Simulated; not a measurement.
**SiH₄ (triplet): PBE, BLYP, r2SCAN, B97M-V, PBE0, B3LYP over vertical spin and charge gaps, def2-QZVPP**

How well do these functionals follow the top wave-function level for SiH₄ (triplet) over vertical spin and charge gaps?

Computed with an electronic-structure code, Gaussian basis. Level: def2-QZVPP, all electrons in the functionals.

To be run: PBE, BLYP, r2SCAN, B97M-V, PBE0, B3LYP, at charge 0, triplet; charge 0, singlet; charge 0, quintet; charge 1, doublet; charge 1, quartet.

2 further runs of the same task are left out: 2 set aside as unsound or not needed. Runs told in other sessions of the task aren't counted.

**1. What is computed**

The geometry is a PBE0/def2-TZVP stationary point (not a proven minimum).

5 atoms, charge 0, spin multiplicity 3.

Atoms are counted from 1 here; the program's logs count them from 0.

Bond lengths: Si1–H2 1.529 Å, Si1–H3 1.529 Å, Si1–H4 1.529 Å, Si1–H5 1.529 Å. Angles: H2–Si1–H3 90.0°, H2–Si1–H4 90.0°, H2–Si1–H5 180.0°, H3–Si1–H4 180.0°, H3–Si1–H5 90.0°, H4–Si1–H5 90.0°.

No dispersion term is added; B97M-V holds VV10 nonlocal correlation. B3LYP takes the VWN-RPA correlation.

The geometry shown and the zero of energy belong to the point charge 0, triplet. The yardstick, UCCSD(T), and other wave-function levels (R restricted, U unrestricted, valence and pair active spaces) come from earlier runs.

**2. PBE, charge 0, triplet**

The input, in.yaml:

```yaml
crystal:
  periodic: [false, false, false]
  atoms:
    - {symbol: Si, position_ang: [0.000000, 0.000000, 0.000000]}
    - {symbol: H, position_ang: [-0.011525, 1.085107, 1.077576]}
    - {symbol: H, position_ang: [-0.016497, -1.077632, 1.084987]}
    - {symbol: H, position_ang: [0.016497, 1.077632, -1.084987]}
    - {symbol: H, position_ang: [0.011525, -1.085107, -1.077576]}
basis:
  gaussian: {orbitals: "def2-QZVPP.json"}
magnetization: {spin_polarized: true, initial_magnetization: 2}
hamiltonian: {xc: {name: PBE}}
output: {orbitals: {seedname: orbitals}}
```

The run is started by

```bash
dft run in.yaml --threads 1 --pin off --events-out ev --progress --plain --max-ram 2393MiB
```

Standard output:

```text
Functional definition: PBE
  name "PBE"
  cite "Perdew, Burke & Ernzerhof, Phys. Rev. Lett. 77, 3865 (1996) doi:10.1103/PhysRevLett.77.3865"
  parent pbe
  parameter kappa = 0.804
  parameter beta = 0.06672455060314922
  exchange = pbe_x(kappa = kappa, mu = beta*pi^2/3)
  correlation = pbe_c(beta = beta)
617 factors; their error is unknown
mean field evaluation 1: about -7933.3293 eV, gradient 1.0e1 eV
mean field evaluation 2: about -7933.7864 eV, gradient 7.8e0 eV
mean field evaluation 4: about -7934.2083 eV, gradient 1.8e-1 eV
mean field evaluation 8: about -7934.2056 eV, gradient 5.6e-2 eV
mean field -7934.20558441 eV, -291.5766772293 hartree, gradient 4.3e-5 eV, S^2 2.003045; 0 other end points of the search recorded, 0 dependent functions left out
reference -7934.20563314 eV, -291.5766790200 hartree; 10, 8 occupied and 180, 182 virtual orbitals, 617 factors
Total energy: -7934.20563314 eV, -291.5766790200 hartree
```

Run time: 3 s. Hardware: 1 thread of Arm Neoverse V1, shared host.

From the report: ⟨S²⟩ of the determinant 2.003 (pure triplet: 2.00).

**3. PBE, charge 0, singlet**

Changes to in.yaml since step 2:

```diff
@@ -10,3 +10,2 @@
   gaussian: {orbitals: "def2-QZVPP.json"}
-magnetization: {spin_polarized: true, initial_magnetization: 2}
 hamiltonian: {xc: {name: PBE}}
```

Same command.

Standard output (excerpt; [...] marks lines left out):

```text
Functional definition: PBE
  name "PBE"
  cite "Perdew, Burke & Ernzerhof, Phys. Rev. Lett. 77, 3865 (1996) doi:10.1103/PhysRevLett.77.3865"
  parent pbe
[...]
617 factors; their error is unknown
[...]
mean field -7934.65621539 eV, -291.5932376126 hartree, gradient 2.5e-5 eV, S^2 0.000000; 0 other end points of the search recorded, 0 dependent functions left out
reference -7934.65626317 eV, -291.5932393682 hartree; 9, 9 occupied and 181, 181 virtual orbitals, 617 factors
Total energy: -7934.65626317 eV, -291.5932393682 hartree
```

Wall time 1.8 s (1 thread of Arm Neoverse V1, shared host).

From charge 0, triplet: -0.451 eV.

**4. PBE, charge 0, quintet**

Changes to in.yaml since step 3:

```diff
@@ -10,2 +10,3 @@
   gaussian: {orbitals: "def2-QZVPP.json"}
+magnetization: {spin_polarized: true, initial_magnetization: 4}
 hamiltonian: {xc: {name: PBE}}
```

The command is unchanged.

Standard output (excerpt; [...] marks lines left out):

```text
Functional definition: PBE
  name "PBE"
  cite "Perdew, Burke & Ernzerhof, Phys. Rev. Lett. 77, 3865 (1996) doi:10.1103/PhysRevLett.77.3865"
  parent pbe
[...]
617 factors; their error is unknown
[...]
mean field -7927.13249498 eV, -291.3167459871 hartree, gradient 2.1e-5 eV, S^2 6.009294; 5 other end points of the search recorded, 0 dependent functions left out
reference -7927.13254480 eV, -291.3167478180 hartree; 11, 7 occupied and 179, 183 virtual orbitals, 617 factors
Total energy: -7927.13254480 eV, -291.3167478180 hartree
```

Wall time 11 s (1 thread of Arm Neoverse V1, shared host); peak memory 0.29 GiB.

From the report: ⟨S²⟩ of the determinant 6.009 (pure quintet: 6.00).

From charge 0, triplet: +7.073 eV.

**5. PBE, charge 1, doublet**

Changes to in.yaml since step 4:

```diff
@@ -10,3 +10,4 @@
   gaussian: {orbitals: "def2-QZVPP.json"}
-magnetization: {spin_polarized: true, initial_magnetization: 4}
+total_charge: 1
+magnetization: {spin_polarized: true, initial_magnetization: 1}
 hamiltonian: {xc: {name: PBE}}
```

The command is unchanged.

Standard output (excerpt; [...] marks lines left out):

```text
Functional definition: PBE
  name "PBE"
  cite "Perdew, Burke & Ernzerhof, Phys. Rev. Lett. 77, 3865 (1996) doi:10.1103/PhysRevLett.77.3865"
  parent pbe
[...]
617 factors; their error is unknown
[...]
mean field -7926.12681652 eV, -291.2797879856 hartree, gradient 2.6e-5 eV, S^2 0.755956; 0 other end points of the search recorded, 0 dependent functions left out
reference -7926.12685942 eV, -291.2797895620 hartree; 9, 8 occupied and 181, 182 virtual orbitals, 617 factors
Total energy: -7926.12685942 eV, -291.2797895620 hartree
```

Run time: 3 s. Hardware: 1 thread of Arm Neoverse V1, shared host.

From the report: ⟨S²⟩ of the determinant 0.756 (pure doublet: 0.75).

From charge 0, triplet: +8.079 eV.

**6. PBE, charge 1, quartet**

Changes to in.yaml since step 5:

```diff
@@ -11,3 +11,3 @@
 total_charge: 1
-magnetization: {spin_polarized: true, initial_magnetization: 1}
+magnetization: {spin_polarized: true, initial_magnetization: 3}
 hamiltonian: {xc: {name: PBE}}
```

The command is unchanged.

Standard output (excerpt; [...] marks lines left out):

```text
Functional definition: PBE
  name "PBE"
  cite "Perdew, Burke & Ernzerhof, Phys. Rev. Lett. 77, 3865 (1996) doi:10.1103/PhysRevLett.77.3865"
  parent pbe
[...]
617 factors; their error is unknown
[...]
mean field -7921.77478857 eV, -291.1198539082 hartree, gradient 4.0e-6 eV, S^2 3.757106; 5 other end points of the search recorded, 0 dependent functions left out
reference -7921.77483769 eV, -291.1198557134 hartree; 10, 7 occupied and 180, 183 virtual orbitals, 617 factors
Total energy: -7921.77483769 eV, -291.1198557134 hartree
```

It took 16 s on 1 thread of Arm Neoverse V1, shared host; peak memory 0.33 GiB.

From the report: ⟨S²⟩ of the determinant 3.757 (pure quartet: 3.75).

From charge 0, triplet: +12.431 eV.

**7. BLYP, charge 0, triplet**

Changes to in.yaml since step 6:

```diff
@@ -10,5 +10,3 @@
   gaussian: {orbitals: "def2-QZVPP.json"}
-total_charge: 1
-magnetization: {spin_polarized: true, initial_magnetization: 3}
-hamiltonian: {xc: {name: PBE}}
-output: {orbitals: {seedname: orbitals}}
+magnetization: {spin_polarized: true, initial_magnetization: 2}
+hamiltonian: {xc: {name: BLYP}}
```

Launched as before.

Standard output (excerpt; [...] marks lines left out):

```text
Functional definition: BLYP
  name "BLYP"
  cite "Becke, Phys. Rev. A 38, 3098 (1988) doi:10.1103/PhysRevA.38.3098"
  cite "Lee, Yang & Parr, Phys. Rev. B 37, 785 (1988) doi:10.1103/PhysRevB.37.785"
[...]
617 factors; their error is unknown
[...]
mean field -7938.21255746 eV, -291.7239307729 hartree, gradient 4.9e-5 eV, S^2 2.003404; 0 other end points of the search recorded, 0 dependent functions left out
reference -7938.21287755 eV, -291.7239425359 hartree; 10, 8 occupied and 180, 182 virtual orbitals, 617 factors
Total energy: -7938.21287755 eV, -291.7239425359 hartree
```

Wall time 3.2 s (1 thread of Arm Neoverse V1, shared host).

From the report: ⟨S²⟩ of the determinant 2.003 (pure triplet: 2.00).

**8. BLYP, charge 0, singlet**

Changes to in.yaml since step 7:

```diff
@@ -10,3 +10,2 @@
   gaussian: {orbitals: "def2-QZVPP.json"}
-magnetization: {spin_polarized: true, initial_magnetization: 2}
 hamiltonian: {xc: {name: BLYP}}
```

Same command.

Standard output (excerpt; [...] marks lines left out):

```text
Functional definition: BLYP
  name "BLYP"
  cite "Becke, Phys. Rev. A 38, 3098 (1988) doi:10.1103/PhysRevA.38.3098"
  cite "Lee, Yang & Parr, Phys. Rev. B 37, 785 (1988) doi:10.1103/PhysRevB.37.785"
[...]
617 factors; their error is unknown
[...]
mean field -7938.88735370 eV, -291.7487290775 hartree, gradient 2.6e-5 eV, S^2 0.000000; 0 other end points of the search recorded, 0 dependent functions left out
reference -7938.88769523 eV, -291.7487416282 hartree; 9, 9 occupied and 181, 181 virtual orbitals, 617 factors
Total energy: -7938.88769523 eV, -291.7487416282 hartree
```

It took 2.2 s on 1 thread of Arm Neoverse V1, shared host.

From charge 0, triplet: -0.675 eV.

**9. BLYP, charge 0, quintet**

Changes to in.yaml since step 8:

```diff
@@ -10,2 +10,3 @@
   gaussian: {orbitals: "def2-QZVPP.json"}
+magnetization: {spin_polarized: true, initial_magnetization: 4}
 hamiltonian: {xc: {name: BLYP}}
```

Launched as before.

Standard output (excerpt; [...] marks lines left out):

```text
Functional definition: BLYP
  name "BLYP"
  cite "Becke, Phys. Rev. A 38, 3098 (1988) doi:10.1103/PhysRevA.38.3098"
  cite "Lee, Yang & Parr, Phys. Rev. B 37, 785 (1988) doi:10.1103/PhysRevB.37.785"
[...]
617 factors; their error is unknown
[...]
mean field -7931.06209515 eV, -291.4611561297 hartree, gradient 1.1e-5 eV, S^2 6.008639; 5 other end points of the search recorded, 0 dependent functions left out
reference -7931.06242703 eV, -291.4611683261 hartree; 11, 7 occupied and 179, 183 virtual orbitals, 617 factors
Total energy: -7931.06242703 eV, -291.4611683261 hartree
```

Wall time 11 s (1 thread of Arm Neoverse V1, shared host); peak memory 0.3 GiB.

From the report: ⟨S²⟩ of the determinant 6.009 (pure quintet: 6.00).

From charge 0, triplet: +7.150 eV.

**10. BLYP, charge 1, doublet**

Changes to in.yaml since step 9:

```diff
@@ -10,3 +10,4 @@
   gaussian: {orbitals: "def2-QZVPP.json"}
-magnetization: {spin_polarized: true, initial_magnetization: 4}
+total_charge: 1
+magnetization: {spin_polarized: true, initial_magnetization: 1}
 hamiltonian: {xc: {name: BLYP}}
```

Same command.

Standard output (excerpt; [...] marks lines left out):

```text
Functional definition: BLYP
  name "BLYP"
  cite "Becke, Phys. Rev. A 38, 3098 (1988) doi:10.1103/PhysRevA.38.3098"
  cite "Lee, Yang & Parr, Phys. Rev. B 37, 785 (1988) doi:10.1103/PhysRevB.37.785"
[...]
617 factors; their error is unknown
[...]
mean field -7930.38062886 eV, -291.4361127056 hartree, gradient 2.9e-5 eV, S^2 0.756702; 0 other end points of the search recorded, 0 dependent functions left out
reference -7930.38093305 eV, -291.4361238844 hartree; 9, 8 occupied and 181, 182 virtual orbitals, 617 factors
Total energy: -7930.38093305 eV, -291.4361238844 hartree
```

Run time: 3.6 s. Hardware: 1 thread of Arm Neoverse V1, shared host.

From the report: ⟨S²⟩ of the determinant 0.757 (pure doublet: 0.75).

From charge 0, triplet: +7.832 eV.

**11. BLYP, charge 1, quartet**

Changes to in.yaml since step 10:

```diff
@@ -11,3 +11,3 @@
 total_charge: 1
-magnetization: {spin_polarized: true, initial_magnetization: 1}
+magnetization: {spin_polarized: true, initial_magnetization: 3}
 hamiltonian: {xc: {name: BLYP}}
```

Launched as before.

Standard output (excerpt; [...] marks lines left out):

```text
Functional definition: BLYP
  name "BLYP"
  cite "Becke, Phys. Rev. A 38, 3098 (1988) doi:10.1103/PhysRevA.38.3098"
  cite "Lee, Yang & Parr, Phys. Rev. B 37, 785 (1988) doi:10.1103/PhysRevB.37.785"
[...]
617 factors; their error is unknown
[...]
mean field -7925.83859624 eV, -291.2691960854 hartree, gradient 1.1e-5 eV, S^2 3.757135; 5 other end points of the search recorded, 0 dependent functions left out
reference -7925.83889537 eV, -291.2692070781 hartree; 10, 7 occupied and 180, 183 virtual orbitals, 617 factors
Total energy: -7925.83889537 eV, -291.2692070781 hartree
```

Wall time 12 s (1 thread of Arm Neoverse V1, shared host); peak memory 0.28 GiB.

From the report: ⟨S²⟩ of the determinant 3.757 (pure quartet: 3.75).

From charge 0, triplet: +12.374 eV.

**12. r2SCAN, charge 0, triplet**

Changes to in.yaml since step 11:

```diff
@@ -10,4 +10,3 @@
   gaussian: {orbitals: "def2-QZVPP.json"}
-total_charge: 1
-magnetization: {spin_polarized: true, initial_magnetization: 3}
-hamiltonian: {xc: {name: BLYP}}
+magnetization: {spin_polarized: true, initial_magnetization: 2}
+hamiltonian: {xc: {name: r2SCAN}}
```

Launched as before.

Standard output (excerpt; [...] marks lines left out):

```text
Functional definition: r2SCAN
  name "r2SCAN"
  cite "Furness, Kaplan, Ning, Perdew & Sun, J. Phys. Chem. Lett. 11, 8208 (2020) doi:10.1021/acs.jpclett.0c02405"
  cite "Furness, Kaplan, Ning, Perdew & Sun, J. Phys. Chem. Lett. 11, 9248 (2020) doi:10.1021/acs.jpclett.0c03077"
  parent r2scan
[...]
617 factors; their error is unknown
[...]
mean field -7937.74910190 eV, -291.7068990952 hartree, gradient 4.9e-5 eV, S^2 2.009526; 0 other end points of the search recorded, 0 dependent functions left out
reference -7937.74912122 eV, -291.7068998053 hartree; 10, 8 occupied and 180, 182 virtual orbitals, 617 factors
Total energy: -7937.74912122 eV, -291.7068998053 hartree
```

Run time: 6 s. Hardware: 1 thread of Arm Neoverse V1, shared host.

From the report: ⟨S²⟩ of the determinant 2.010 (pure triplet: 2.00).

**13. r2SCAN, charge 0, singlet**

Changes to in.yaml since step 12:

```diff
@@ -10,3 +10,2 @@
   gaussian: {orbitals: "def2-QZVPP.json"}
-magnetization: {spin_polarized: true, initial_magnetization: 2}
 hamiltonian: {xc: {name: r2SCAN}}
```

Launched as before.

Standard output (excerpt; [...] marks lines left out):

```text
Functional definition: r2SCAN
  name "r2SCAN"
  cite "Furness, Kaplan, Ning, Perdew & Sun, J. Phys. Chem. Lett. 11, 8208 (2020) doi:10.1021/acs.jpclett.0c02405"
  cite "Furness, Kaplan, Ning, Perdew & Sun, J. Phys. Chem. Lett. 11, 9248 (2020) doi:10.1021/acs.jpclett.0c03077"
  parent r2scan
[...]
617 factors; their error is unknown
[...]
mean field -7938.12133569 eV, -291.7205784347 hartree, gradient 3.5e-5 eV, S^2 0.000000; 0 other end points of the search recorded, 0 dependent functions left out
reference -7938.12134954 eV, -291.7205789438 hartree; 9, 9 occupied and 181, 181 virtual orbitals, 617 factors
Total energy: -7938.12134954 eV, -291.7205789438 hartree
```

Wall time 3.7 s (1 thread of Arm Neoverse V1, shared host).

From charge 0, triplet: -0.372 eV.

**14. r2SCAN, charge 0, quintet**

Changes to in.yaml since step 13:

```diff
@@ -10,2 +10,3 @@
   gaussian: {orbitals: "def2-QZVPP.json"}
+magnetization: {spin_polarized: true, initial_magnetization: 4}
 hamiltonian: {xc: {name: r2SCAN}}
```

Same command.

Standard output (excerpt; [...] marks lines left out):

```text
Functional definition: r2SCAN
  name "r2SCAN"
  cite "Furness, Kaplan, Ning, Perdew & Sun, J. Phys. Chem. Lett. 11, 8208 (2020) doi:10.1021/acs.jpclett.0c02405"
  cite "Furness, Kaplan, Ning, Perdew & Sun, J. Phys. Chem. Lett. 11, 9248 (2020) doi:10.1021/acs.jpclett.0c03077"
  parent r2scan
[...]
617 factors; their error is unknown
[...]
mean field -7930.66743260 eV, -291.4466525485 hartree, gradient 5.2e-6 eV, S^2 6.022233; 5 other end points of the search recorded, 0 dependent functions left out
reference -7930.66745081 eV, -291.4466532176 hartree; 11, 7 occupied and 179, 183 virtual orbitals, 617 factors
Total energy: -7930.66745081 eV, -291.4466532176 hartree
```

Run time: 25 s. Hardware: 1 thread of Arm Neoverse V1, shared host; peak memory 0.37 GiB.

From the report: ⟨S²⟩ of the determinant 6.022 (pure quintet: 6.00).

From charge 0, triplet: +7.082 eV.

**15. r2SCAN, charge 1, doublet**

Changes to in.yaml since step 14:

```diff
@@ -10,3 +10,4 @@
   gaussian: {orbitals: "def2-QZVPP.json"}
-magnetization: {spin_polarized: true, initial_magnetization: 4}
+total_charge: 1
+magnetization: {spin_polarized: true, initial_magnetization: 1}
 hamiltonian: {xc: {name: r2SCAN}}
```

The command is unchanged.

Standard output (excerpt; [...] marks lines left out):

```text
Functional definition: r2SCAN
  name "r2SCAN"
  cite "Furness, Kaplan, Ning, Perdew & Sun, J. Phys. Chem. Lett. 11, 8208 (2020) doi:10.1021/acs.jpclett.0c02405"
  cite "Furness, Kaplan, Ning, Perdew & Sun, J. Phys. Chem. Lett. 11, 9248 (2020) doi:10.1021/acs.jpclett.0c03077"
  parent r2scan
[...]
617 factors; their error is unknown
[...]
mean field -7929.59503057 eV, -291.4072425008 hartree, gradient 1.4e-5 eV, S^2 0.764681; 0 other end points of the search recorded, 0 dependent functions left out
reference -7929.59504525 eV, -291.4072430404 hartree; 9, 8 occupied and 181, 182 virtual orbitals, 617 factors
Total energy: -7929.59504525 eV, -291.4072430404 hartree
```

It took 5.5 s on 1 thread of Arm Neoverse V1, shared host.

From the report: ⟨S²⟩ of the determinant 0.765 (pure doublet: 0.75).

From charge 0, triplet: +8.154 eV.

**16. r2SCAN, charge 1, quartet**

Changes to in.yaml since step 15:

```diff
@@ -11,3 +11,3 @@
 total_charge: 1
-magnetization: {spin_polarized: true, initial_magnetization: 1}
+magnetization: {spin_polarized: true, initial_magnetization: 3}
 hamiltonian: {xc: {name: r2SCAN}}
```

Same command.

Standard output (excerpt; [...] marks lines left out):

```text
Functional definition: r2SCAN
  name "r2SCAN"
  cite "Furness, Kaplan, Ning, Perdew & Sun, J. Phys. Chem. Lett. 11, 8208 (2020) doi:10.1021/acs.jpclett.0c02405"
  cite "Furness, Kaplan, Ning, Perdew & Sun, J. Phys. Chem. Lett. 11, 9248 (2020) doi:10.1021/acs.jpclett.0c03077"
  parent r2scan
[...]
617 factors; their error is unknown
[...]
mean field -7925.28438590 eV, -291.2488292312 hartree, gradient 1.5e-6 eV, S^2 3.753828; 4 other end points of the search recorded, 0 dependent functions left out
reference -7925.28440387 eV, -291.2488298915 hartree; 10, 7 occupied and 180, 183 virtual orbitals, 617 factors
Total energy: -7925.28440387 eV, -291.2488298915 hartree
```

It took 31 s on 1 thread of Arm Neoverse V1, shared host; peak memory 0.35 GiB.

From the report: ⟨S²⟩ of the determinant 3.754 (pure quartet: 3.75).

From charge 0, triplet: +12.465 eV.

**17. B97M-V, charge 0, triplet**

Changes to in.yaml since step 16:

```diff
@@ -10,4 +10,3 @@
   gaussian: {orbitals: "def2-QZVPP.json"}
-total_charge: 1
-magnetization: {spin_polarized: true, initial_magnetization: 3}
-hamiltonian: {xc: {name: r2SCAN}}
+magnetization: {spin_polarized: true, initial_magnetization: 2}
+hamiltonian: {xc: {name: B97M-V}}
```

The command is unchanged.

Standard output (excerpt; [...] marks lines left out):

```text
Functional definition: B97M-V
  name "B97M-V"
  cite "Mardirossian & Head-Gordon, J. Chem. Phys. 142, 074111 (2015) doi:10.1063/1.4907719"
  cite "Becke, J. Chem. Phys. 107, 8554 (1997) doi:10.1063/1.475007"
  cite "Vydrov & Van Voorhis, J. Chem. Phys. 133, 244103 (2010) doi:10.1063/1.3521275"
  # Of w^i u^j: cxij and so on, Table III.
[...]
  gx(w, u) = cx00 + cx01*u + cx02*u^2 + (cx10 + cx11*u)*w
[...]
  gos(w, u) = cos00 + cos01*u + cos03*u^3 + cos10*w + cos32*w^3*u^2
[...]
      + integral(e_c_pw_mod_opposite_spin*gos(b97_w_opposite, b97_u_opposite)) + vv10(b, c)
617 factors; their error is unknown
[...]
mean field -7936.40801601 eV, -291.6576150979 hartree, gradient 2.3e-5 eV, S^2 2.004335; 0 other end points of the search recorded, 0 dependent functions left out
reference -7936.40808556 eV, -291.6576176539 hartree; 10, 8 occupied and 180, 182 virtual orbitals, 617 factors
Total energy: -7936.40808556 eV, -291.6576176539 hartree
```

Wall time 12 s (1 thread of Arm Neoverse V1, shared host); peak memory 0.27 GiB.

From the report: ⟨S²⟩ of the determinant 2.004 (pure triplet: 2.00).

**18. B97M-V, charge 0, singlet**

Changes to in.yaml since step 17:

```diff
@@ -10,3 +10,2 @@
   gaussian: {orbitals: "def2-QZVPP.json"}
-magnetization: {spin_polarized: true, initial_magnetization: 2}
 hamiltonian: {xc: {name: B97M-V}}
```

Same command.

Standard output (excerpt; [...] marks lines left out):

```text
Functional definition: B97M-V
  name "B97M-V"
  cite "Mardirossian & Head-Gordon, J. Chem. Phys. 142, 074111 (2015) doi:10.1063/1.4907719"
  cite "Becke, J. Chem. Phys. 107, 8554 (1997) doi:10.1063/1.475007"
  cite "Vydrov & Van Voorhis, J. Chem. Phys. 133, 244103 (2010) doi:10.1063/1.3521275"
  # Of w^i u^j: cxij and so on, Table III.
[...]
  gx(w, u) = cx00 + cx01*u + cx02*u^2 + (cx10 + cx11*u)*w
[...]
  gos(w, u) = cos00 + cos01*u + cos03*u^3 + cos10*w + cos32*w^3*u^2
[...]
      + integral(e_c_pw_mod_opposite_spin*gos(b97_w_opposite, b97_u_opposite)) + vv10(b, c)
617 factors; their error is unknown
[...]
mean field -7937.22348433 eV, -291.6875830060 hartree, gradient 4.2e-5 eV, S^2 0.000000; 0 other end points of the search recorded, 0 dependent functions left out
reference -7937.22354808 eV, -291.6875853485 hartree; 9, 9 occupied and 181, 181 virtual orbitals, 617 factors
Total energy: -7937.22354808 eV, -291.6875853485 hartree
```

It took 7 s on 1 thread of Arm Neoverse V1, shared host.

From charge 0, triplet: -0.815 eV.

[end of part 1 of 2]
